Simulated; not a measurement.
# AlNH₃ (quartet): PBE, r2SCAN, PBE0, B3LYP, wB97M-V, B2PLYP over a scan of the distance Al1–H4 along a hydrogen transfer, cc-pVTZ, part 2 of 3

Gaussian basis; cc-pVTZ, all electrons in the functionals, frozen cores in the correlation of double hybrids and RPA. The steps go on from the part before.

## (14) PBE0, 1.759 Å

File in.yaml:

```yaml
crystal:
  periodic: [false, false, false]
  atoms:
    - {symbol: Al, position_ang: [-0.968572, 0.000000, 0.000000]}
    - {symbol: H, position_ang: [-1.761495, 1.373384, 0.000000]}
    - {symbol: H, position_ang: [-1.761495, -1.373384, 0.000000]}
    - {symbol: H, position_ang: [0.790428, 0.000000, 0.000000]}
    - {symbol: N, position_ang: [2.062428, 0.000000, 0.000000]}
basis:
  gaussian: {orbitals: cc-pVTZ}
magnetization: {spin_polarized: true, initial_magnetization: 3}
hamiltonian: {xc: {name: PBE0}}
output: {forces: true, orbitals: {seedname: orbitals}}
```

Command:

```bash
> dft run in.yaml --threads 2 --pin off --events-out ev --progress --plain --max-ram 16896MiB --backend cuda --devices 0, --max-vram 18GiB
```

Log, cut to the lines that bear on the results:

```text
Functional definition: PBE0
  name "PBE0"
  cite "Adamo & Barone, J. Chem. Phys. 110, 6158 (1999) doi:10.1063/1.478522"
  cite "Perdew, Burke & Ernzerhof, Phys. Rev. Lett. 77, 3865 (1996) doi:10.1103/PhysRevLett.77.3865"
  parent pbe
[...]
643 factors; their error is unknown
[...]
mean field -8125.58848430 eV, -298.6098690763 hartree, gradient 7.3e-5 eV, S^2 3.762081; 0 other end points of the search recorded, 0 dependent functions left out
[...]
Atom 1 at    -1.761495     1.373384     0.000000 Å, force    -0.092741     0.131989    -0.000000 eV/Å
Atom 2 at    -1.761495    -1.373384     0.000000 Å, force    -0.092741    -0.131989    -0.000000 eV/Å
Atom 3 at     0.790428     0.000000     0.000000 Å, force     0.863712     0.000000    -0.000000 eV/Å
Atom 4 at     2.062428     0.000000     0.000000 Å, force     0.068557     0.000000    -0.000000 eV/Å
Dipole moment:    -0.176399    -0.000000     0.000000 e Å
```

It took 2 s on 1 × H100 (card shared with other runs) with 2 threads of AMD EPYC 7R13, shared host; peak host memory 0.82 GiB.

From the report: ⟨S²⟩ of the determinant 3.762 (pure quartet: 3.75).

From 1.586 Å: -0.109 eV.

## (15) PBE0, 1.875 Å

File in.yaml:

```yaml
crystal:
  periodic: [false, false, false]
  atoms:
    - {symbol: Al, position_ang: [-0.971228, 0.000000, 0.000000]}
    - {symbol: H, position_ang: [-1.764152, 1.373384, 0.000000]}
    - {symbol: H, position_ang: [-1.764152, -1.373384, 0.000000]}
    - {symbol: H, position_ang: [0.903772, 0.000000, 0.000000]}
    - {symbol: N, position_ang: [2.059772, 0.000000, 0.000000]}
basis:
  gaussian: {orbitals: cc-pVTZ}
magnetization: {spin_polarized: true, initial_magnetization: 3}
hamiltonian: {xc: {name: PBE0}}
output: {forces: true, orbitals: {seedname: orbitals}}
```

Launched as before.

Log, cut to the lines that bear on the results:

```text
Functional definition: PBE0
  name "PBE0"
  cite "Adamo & Barone, J. Chem. Phys. 110, 6158 (1999) doi:10.1063/1.478522"
  cite "Perdew, Burke & Ernzerhof, Phys. Rev. Lett. 77, 3865 (1996) doi:10.1103/PhysRevLett.77.3865"
  parent pbe
[...]
643 factors; their error is unknown
[...]
mean field -8125.70088153 eV, -298.6139995985 hartree, gradient 3.3e-5 eV, S^2 3.760299; 0 other end points of the search recorded, 0 dependent functions left out
[...]
Atom 1 at    -1.764152     1.373384     0.000000 Å, force    -0.124203     0.160930    -0.000000 eV/Å
Atom 2 at    -1.764152    -1.373384     0.000000 Å, force    -0.124203    -0.160930    -0.000000 eV/Å
Atom 3 at     0.903772     0.000000     0.000000 Å, force     0.898405    -0.000000     0.000000 eV/Å
Atom 4 at     2.059772     0.000000     0.000000 Å, force     0.126035     0.000000    -0.000000 eV/Å
Dipole moment:    -0.179695     0.000000     0.000000 e Å
```

It took 2.1 s on 1 × H100 (card shared with other runs) with 2 threads of AMD EPYC 7R13, shared host; peak host memory 0.82 GiB.

From the report: ⟨S²⟩ of the determinant 3.760 (pure quartet: 3.75).

From 1.586 Å: -0.221 eV.

## (16) PBE0, 1.991 Å

File in.yaml:

```yaml
crystal:
  periodic: [false, false, false]
  atoms:
    - {symbol: Al, position_ang: [-0.973885, 0.000000, 0.000000]}
    - {symbol: H, position_ang: [-1.766809, 1.373384, 0.000000]}
    - {symbol: H, position_ang: [-1.766809, -1.373384, 0.000000]}
    - {symbol: H, position_ang: [1.017115, 0.000000, 0.000000]}
    - {symbol: N, position_ang: [2.057115, 0.000000, 0.000000]}
basis:
  gaussian: {orbitals: cc-pVTZ}
magnetization: {spin_polarized: true, initial_magnetization: 3}
hamiltonian: {xc: {name: PBE0}}
output: {orbitals: {seedname: orbitals}}
```

The command is unchanged.

Log, cut to the lines that bear on the results:

```text
Functional definition: PBE0
  name "PBE0"
  cite "Adamo & Barone, J. Chem. Phys. 110, 6158 (1999) doi:10.1063/1.478522"
  cite "Perdew, Burke & Ernzerhof, Phys. Rev. Lett. 77, 3865 (1996) doi:10.1103/PhysRevLett.77.3865"
  parent pbe
[...]
643 factors; their error is unknown
[...]
mean field -8125.72487857 eV, -298.6148814734 hartree, gradient 2.6e-5 eV, S^2 3.758222; 0 other end points of the search recorded, 0 dependent functions left out
reference -8125.72491175 eV, -298.6148826928 hartree; 13, 10 occupied and 93, 96 virtual orbitals, 643 factors
Total energy: -8125.72491175 eV, -298.6148826928 hartree
```

It took 2.7 s on 1 × H100 (card shared with other runs) with 2 threads of AMD EPYC 7R13, shared host; peak host memory 0.81 GiB.

From the report: ⟨S²⟩ of the determinant 3.758 (pure quartet: 3.75).

From 1.586 Å: -0.245 eV.

## (17) B3LYP, 1.586 Å

File in.yaml:

```yaml
crystal:
  periodic: [false, false, false]
  atoms:
    - {symbol: Al, position_ang: [-0.964606, 0.000000, 0.000000]}
    - {symbol: H, position_ang: [-1.757530, 1.373384, 0.000000]}
    - {symbol: H, position_ang: [-1.757530, -1.373384, 0.000000]}
    - {symbol: H, position_ang: [0.621241, 0.000000, 0.000000]}
    - {symbol: N, position_ang: [2.066394, 0.000000, 0.000000]}
basis:
  gaussian: {orbitals: cc-pVTZ}
magnetization: {spin_polarized: true, initial_magnetization: 3}
hamiltonian: {xc: {name: B3LYP}}
```

Launched as before.

Log, cut to the lines that bear on the results:

```text
Functional definition: B3LYP
  name "B3LYP"
  cite "Stephens, Devlin, Chabalowski & Frisch, J. Phys. Chem. 98, 11623 (1994) doi:10.1021/j100096a001"
  cite "Becke, Phys. Rev. A 38, 3098 (1988) doi:10.1103/PhysRevA.38.3098"
  cite "Lee, Yang & Parr, Phys. Rev. B 37, 785 (1988) doi:10.1103/PhysRevB.37.785"
  cite "Vosko, Wilk & Nusair, Can. J. Phys. 58, 1200 (1980) doi:10.1139/p80-159"
[...]
640 factors; their error is unknown
[...]
mean field -8131.25283428 eV, -298.8180300985 hartree, gradient 2.4e-5 eV, S^2 3.758318; 0 other end points of the search recorded, 0 dependent functions left out
reference -8131.25306921 eV, -298.8180387321 hartree; 13, 10 occupied and 93, 96 virtual orbitals, 640 factors
Total energy: -8131.25306921 eV, -298.8180387321 hartree
```

It took 2.8 s on 1 × H100 (card shared with other runs) with 2 threads of AMD EPYC 7R13, shared host; peak host memory 0.81 GiB.

From the report: ⟨S²⟩ of the determinant 3.758 (pure quartet: 3.75).

## (18) B3LYP, 1.644 Å

File in.yaml:

```yaml
crystal:
  periodic: [false, false, false]
  atoms:
    - {symbol: Al, position_ang: [-0.965938, 0.000000, 0.000000]}
    - {symbol: H, position_ang: [-1.758862, 1.373384, 0.000000]}
    - {symbol: H, position_ang: [-1.758862, -1.373384, 0.000000]}
    - {symbol: H, position_ang: [0.678062, 0.000000, 0.000000]}
    - {symbol: N, position_ang: [2.065062, 0.000000, 0.000000]}
basis:
  gaussian: {orbitals: cc-pVTZ}
magnetization: {spin_polarized: true, initial_magnetization: 3}
hamiltonian: {xc: {name: B3LYP}}
```

Same command.

Log, cut to the lines that bear on the results:

```text
Functional definition: B3LYP
  name "B3LYP"
  cite "Stephens, Devlin, Chabalowski & Frisch, J. Phys. Chem. 98, 11623 (1994) doi:10.1021/j100096a001"
  cite "Becke, Phys. Rev. A 38, 3098 (1988) doi:10.1103/PhysRevA.38.3098"
  cite "Lee, Yang & Parr, Phys. Rev. B 37, 785 (1988) doi:10.1103/PhysRevB.37.785"
  cite "Vosko, Wilk & Nusair, Can. J. Phys. 58, 1200 (1980) doi:10.1139/p80-159"
[...]
640 factors; their error is unknown
[...]
mean field -8131.27559781 eV, -298.8188666431 hartree, gradient 4.8e-5 eV, S^2 3.759465; 0 other end points of the search recorded, 0 dependent functions left out
reference -8131.27583372 eV, -298.8188753124 hartree; 13, 10 occupied and 93, 96 virtual orbitals, 640 factors
Total energy: -8131.27583372 eV, -298.8188753124 hartree
```

It took 1.6 s on 1 × H100 (card shared with other runs) with 2 threads of AMD EPYC 7R13, shared host; peak host memory 0.81 GiB.

From the report: ⟨S²⟩ of the determinant 3.759 (pure quartet: 3.75).

From 1.586 Å: -0.023 eV.

## (19) B3LYP, 1.759 Å

File in.yaml:

```yaml
crystal:
  periodic: [false, false, false]
  atoms:
    - {symbol: Al, position_ang: [-0.968572, 0.000000, 0.000000]}
    - {symbol: H, position_ang: [-1.761495, 1.373384, 0.000000]}
    - {symbol: H, position_ang: [-1.761495, -1.373384, 0.000000]}
    - {symbol: H, position_ang: [0.790428, 0.000000, 0.000000]}
    - {symbol: N, position_ang: [2.062428, 0.000000, 0.000000]}
basis:
  gaussian: {orbitals: cc-pVTZ}
magnetization: {spin_polarized: true, initial_magnetization: 3}
hamiltonian: {xc: {name: B3LYP}}
```

Launched as before.

Log, cut to the lines that bear on the results:

```text
Functional definition: B3LYP
  name "B3LYP"
  cite "Stephens, Devlin, Chabalowski & Frisch, J. Phys. Chem. 98, 11623 (1994) doi:10.1021/j100096a001"
  cite "Becke, Phys. Rev. A 38, 3098 (1988) doi:10.1103/PhysRevA.38.3098"
  cite "Lee, Yang & Parr, Phys. Rev. B 37, 785 (1988) doi:10.1103/PhysRevB.37.785"
  cite "Vosko, Wilk & Nusair, Can. J. Phys. 58, 1200 (1980) doi:10.1139/p80-159"
[...]
640 factors; their error is unknown
[...]
mean field -8131.33087510 eV, -298.8208980460 hartree, gradient 1.1e-5 eV, S^2 3.760426; 0 other end points of the search recorded, 0 dependent functions left out
reference -8131.33111435 eV, -298.8209068380 hartree; 13, 10 occupied and 93, 96 virtual orbitals, 640 factors
Total energy: -8131.33111435 eV, -298.8209068380 hartree
```

Run time: 2.2 s. Hardware: 1 × H100 (card shared with other runs) with 2 threads of AMD EPYC 7R13, shared host; peak host memory 0.81 GiB.

From the report: ⟨S²⟩ of the determinant 3.760 (pure quartet: 3.75).

From 1.586 Å: -0.078 eV.

## (20) B3LYP, 1.875 Å

File in.yaml:

```yaml
crystal:
  periodic: [false, false, false]
  atoms:
    - {symbol: Al, position_ang: [-0.971228, 0.000000, 0.000000]}
    - {symbol: H, position_ang: [-1.764152, 1.373384, 0.000000]}
    - {symbol: H, position_ang: [-1.764152, -1.373384, 0.000000]}
    - {symbol: H, position_ang: [0.903772, 0.000000, 0.000000]}
    - {symbol: N, position_ang: [2.059772, 0.000000, 0.000000]}
basis:
  gaussian: {orbitals: cc-pVTZ}
magnetization: {spin_polarized: true, initial_magnetization: 3}
hamiltonian: {xc: {name: B3LYP}}
```

The command is unchanged.

Log, cut to the lines that bear on the results:

```text
Functional definition: B3LYP
  name "B3LYP"
  cite "Stephens, Devlin, Chabalowski & Frisch, J. Phys. Chem. 98, 11623 (1994) doi:10.1021/j100096a001"
  cite "Becke, Phys. Rev. A 38, 3098 (1988) doi:10.1103/PhysRevA.38.3098"
  cite "Lee, Yang & Parr, Phys. Rev. B 37, 785 (1988) doi:10.1103/PhysRevB.37.785"
  cite "Vosko, Wilk & Nusair, Can. J. Phys. 58, 1200 (1980) doi:10.1139/p80-159"
[...]
640 factors; their error is unknown
[...]
mean field -8131.42251333 eV, -298.8242656886 hartree, gradient 9.2e-6 eV, S^2 3.759149; 0 other end points of the search recorded, 0 dependent functions left out
reference -8131.42275597 eV, -298.8242746057 hartree; 13, 10 occupied and 93, 96 virtual orbitals, 640 factors
Total energy: -8131.42275597 eV, -298.8242746057 hartree
```

It took 2.2 s on 1 × H100 (card shared with other runs) with 2 threads of AMD EPYC 7R13, shared host; peak host memory 0.81 GiB.

From the report: ⟨S²⟩ of the determinant 3.759 (pure quartet: 3.75).

From 1.586 Å: -0.170 eV.

## (21) B3LYP, 1.991 Å

File in.yaml:

```yaml
crystal:
  periodic: [false, false, false]
  atoms:
    - {symbol: Al, position_ang: [-0.973885, 0.000000, 0.000000]}
    - {symbol: H, position_ang: [-1.766809, 1.373384, 0.000000]}
    - {symbol: H, position_ang: [-1.766809, -1.373384, 0.000000]}
    - {symbol: H, position_ang: [1.017115, 0.000000, 0.000000]}
    - {symbol: N, position_ang: [2.057115, 0.000000, 0.000000]}
basis:
  gaussian: {orbitals: cc-pVTZ}
magnetization: {spin_polarized: true, initial_magnetization: 3}
hamiltonian: {xc: {name: B3LYP}}
```

The command is unchanged.

Log, cut to the lines that bear on the results:

```text
Functional definition: B3LYP
  name "B3LYP"
  cite "Stephens, Devlin, Chabalowski & Frisch, J. Phys. Chem. 98, 11623 (1994) doi:10.1021/j100096a001"
  cite "Becke, Phys. Rev. A 38, 3098 (1988) doi:10.1103/PhysRevA.38.3098"
  cite "Lee, Yang & Parr, Phys. Rev. B 37, 785 (1988) doi:10.1103/PhysRevB.37.785"
  cite "Vosko, Wilk & Nusair, Can. J. Phys. 58, 1200 (1980) doi:10.1139/p80-159"
[...]
640 factors; their error is unknown
[...]
mean field -8131.43218737 eV, -298.8246212033 hartree, gradient 3.8e-5 eV, S^2 3.757469; 0 other end points of the search recorded, 0 dependent functions left out
reference -8131.43243176 eV, -298.8246301843 hartree; 13, 10 occupied and 93, 96 virtual orbitals, 640 factors
Total energy: -8131.43243176 eV, -298.8246301843 hartree
```

It took 2.6 s on 1 × H100 (card shared with other runs) with 2 threads of AMD EPYC 7R13, shared host; peak host memory 0.81 GiB.

From the report: ⟨S²⟩ of the determinant 3.757 (pure quartet: 3.75).

From 1.586 Å: -0.179 eV.

## (22) wB97M-V, 1.586 Å

File in.yaml:

```yaml
crystal:
  periodic: [false, false, false]
  atoms:
    - {symbol: Al, position_ang: [-0.964606, 0.000000, 0.000000]}
    - {symbol: H, position_ang: [-1.757530, 1.373384, 0.000000]}
    - {symbol: H, position_ang: [-1.757530, -1.373384, 0.000000]}
    - {symbol: H, position_ang: [0.621241, 0.000000, 0.000000]}
    - {symbol: N, position_ang: [2.066394, 0.000000, 0.000000]}
basis:
  gaussian: {orbitals: cc-pVTZ}
magnetization: {spin_polarized: true, initial_magnetization: 3}
hamiltonian: {xc: {name: wB97M-V}}
output: {orbitals: {seedname: orbitals}}
```

Launched as before.

Log, cut to the lines that bear on the results:

```text
Functional definition: wB97M-V
  name "wB97M-V"
  cite "Mardirossian & Head-Gordon, J. Chem. Phys. 144, 214110 (2016) doi:10.1063/1.4952647"
  cite "Becke, J. Chem. Phys. 107, 8554 (1997) doi:10.1063/1.475007"
  cite "Vydrov & Van Voorhis, J. Chem. Phys. 133, 244103 (2010) doi:10.1063/1.3521275"
  # Of w^i u^j: cxij and so on, Table III.
[...]
  gx(w, u) = 1 - cx + cx01*u + cx10*w
[...]
      + integral(e_c_pw_mod_opposite_spin*gos(b97_w_opposite, b97_u_opposite)) + vv10(b, c)
628 factors; their error is unknown
153 factors; integrals over basis functions are off by at most 8.9e-5 eV
[...]
mean field -8129.12738682 eV, -298.7399213451 hartree, gradient 6.0e-5 eV, S^2 3.758625; 0 other end points of the search recorded, 0 dependent functions left out
reference -8129.12743440 eV, -298.7399230938 hartree; 13, 10 occupied and 93, 96 virtual orbitals, 628 factors
Total energy: -8129.12743440 eV, -298.7399230938 hartree
```

Run time: 5.5 s. Hardware: 1 × H100 (card shared with other runs) with 2 threads of AMD EPYC 7R13, shared host; peak host memory 0.88 GiB.

From the report: ⟨S²⟩ of the determinant 3.759 (pure quartet: 3.75).

## (23) wB97M-V, 1.644 Å

File in.yaml:

```yaml
crystal:
  periodic: [false, false, false]
  atoms:
    - {symbol: Al, position_ang: [-0.965938, 0.000000, 0.000000]}
    - {symbol: H, position_ang: [-1.758862, 1.373384, 0.000000]}
    - {symbol: H, position_ang: [-1.758862, -1.373384, 0.000000]}
    - {symbol: H, position_ang: [0.678062, 0.000000, 0.000000]}
    - {symbol: N, position_ang: [2.065062, 0.000000, 0.000000]}
basis:
  gaussian: {orbitals: cc-pVTZ}
magnetization: {spin_polarized: true, initial_magnetization: 3}
hamiltonian: {xc: {name: wB97M-V}}
output: {orbitals: {seedname: orbitals}}
```

Same command.

Log, cut to the lines that bear on the results:

```text
Functional definition: wB97M-V
  name "wB97M-V"
  cite "Mardirossian & Head-Gordon, J. Chem. Phys. 144, 214110 (2016) doi:10.1063/1.4952647"
  cite "Becke, J. Chem. Phys. 107, 8554 (1997) doi:10.1063/1.475007"
  cite "Vydrov & Van Voorhis, J. Chem. Phys. 133, 244103 (2010) doi:10.1063/1.3521275"
  # Of w^i u^j: cxij and so on, Table III.
[...]
  gx(w, u) = 1 - cx + cx01*u + cx10*w
[...]
      + integral(e_c_pw_mod_opposite_spin*gos(b97_w_opposite, b97_u_opposite)) + vv10(b, c)
628 factors; their error is unknown
153 factors; integrals over basis functions are off by at most 9.0e-5 eV
[...]
mean field -8129.12767345 eV, -298.7399318787 hartree, gradient 7.3e-5 eV, S^2 3.760154; 0 other end points of the search recorded, 0 dependent functions left out
reference -8129.12772101 eV, -298.7399336266 hartree; 13, 10 occupied and 93, 96 virtual orbitals, 628 factors
Total energy: -8129.12772101 eV, -298.7399336266 hartree
```

Wall time 2.4 s (1 × H100 (card shared with other runs) with 2 threads of AMD EPYC 7R13, shared host); peak host memory 0.88 GiB.

From the report: ⟨S²⟩ of the determinant 3.760 (pure quartet: 3.75).

From 1.586 Å: 0.000 eV.

## (24) wB97M-V, 1.759 Å

File in.yaml:

```yaml
crystal:
  periodic: [false, false, false]
  atoms:
    - {symbol: Al, position_ang: [-0.968572, 0.000000, 0.000000]}
    - {symbol: H, position_ang: [-1.761495, 1.373384, 0.000000]}
    - {symbol: H, position_ang: [-1.761495, -1.373384, 0.000000]}
    - {symbol: H, position_ang: [0.790428, 0.000000, 0.000000]}
    - {symbol: N, position_ang: [2.062428, 0.000000, 0.000000]}
basis:
  gaussian: {orbitals: cc-pVTZ}
magnetization: {spin_polarized: true, initial_magnetization: 3}
hamiltonian: {xc: {name: wB97M-V}}
output: {forces: true, orbitals: {seedname: orbitals}}
```

The command is unchanged.

Log:

```text
Functional definition: wB97M-V
  name "wB97M-V"
  cite "Mardirossian & Head-Gordon, J. Chem. Phys. 144, 214110 (2016) doi:10.1063/1.4952647"
  cite "Becke, J. Chem. Phys. 107, 8554 (1997) doi:10.1063/1.475007"
  cite "Vydrov & Van Voorhis, J. Chem. Phys. 133, 244103 (2010) doi:10.1063/1.3521275"
  # Of w^i u^j: cxij and so on, Table III.
  parameter omega = 0.3/bohr
  parameter cx = 0.15
  parameter cx01 = 1.007
  parameter cx10 = 0.259
  parameter css00 = 0.443
  parameter css04 = -1.437
  parameter css10 = -4.535
  parameter css20 = -3.390
  parameter css43 = 4.278
  parameter cos00 = 1.000
  parameter cos10 = 1.358
  parameter cos20 = 2.924
  parameter cos21 = -8.812
  parameter cos60 = -1.390
  parameter cos61 = 9.142
  parameter b = 6.0
  parameter c = 0.01
  gx(w, u) = 1 - cx + cx01*u + cx10*w
  gss(w, u) = css00 + css04*u^4 + css10*w + css20*w^2 + css43*w^4*u^3
  gos(w, u) = cos00 + cos10*w + (cos20 + cos21*u)*w^2 + (cos60 + cos61*u)*w^6
  exchange = spin_sum(e_x_unif_sr(omega)*gx(b97_w, b97_u_x)) + cx*exact_x_sr(omega) + exact_x_lr(omega)
  correlation = spin_sum(e_c_pw_mod_same_spin*gss(b97_w, b97_u_same))
      + integral(e_c_pw_mod_opposite_spin*gos(b97_w_opposite, b97_u_opposite)) + vv10(b, c)
628 factors; their error is unknown
153 factors; integrals over basis functions are off by at most 9.0e-5 eV
mean field evaluation 1: about -8128.4474 eV, gradient 1.1e1 eV
mean field evaluation 2: about -8128.9462 eV, gradient 6.3e0 eV
mean field evaluation 4: about -8129.1481 eV, gradient 3.5e-1 eV
mean field evaluation 8: about -8129.1574 eV, gradient 1.4e-1 eV
mean field evaluation 16: about -8129.1575 eV, gradient 3.7e-5 eV
mean field -8129.15751701 eV, -298.7410286092 hartree, gradient 3.7e-5 eV, S^2 3.761417; 0 other end points of the search recorded, 0 dependent functions left out
the calculation of the forces begins
reference -8129.15756419 eV, -298.7410303433 hartree; 13, 10 occupied and 93, 96 virtual orbitals, 628 factors
Total energy: -8129.15756419 eV, -298.7410303433 hartree
Atom 0 at    -0.968572     0.000000     0.000000 Å, force    -0.674152     0.000000     0.000000 eV/Å
Atom 1 at    -1.761495     1.373384     0.000000 Å, force    -0.024472    -0.000575    -0.000000 eV/Å
Atom 2 at    -1.761495    -1.373384     0.000000 Å, force    -0.024472     0.000575    -0.000000 eV/Å
Atom 3 at     0.790428     0.000000     0.000000 Å, force     0.593757    -0.000000    -0.000000 eV/Å
Atom 4 at     2.062428     0.000000     0.000000 Å, force     0.129340    -0.000000    -0.000000 eV/Å
Dipole moment:    -0.148067     0.000000     0.000000 e Å
```

Run time: 3.7 s. Hardware: 1 × H100 (card shared with other runs) with 2 threads of AMD EPYC 7R13, shared host; peak host memory 0.88 GiB.

From the report: ⟨S²⟩ of the determinant 3.761 (pure quartet: 3.75).

From 1.586 Å: -0.030 eV.

(Part 2 of 3 ends here.)
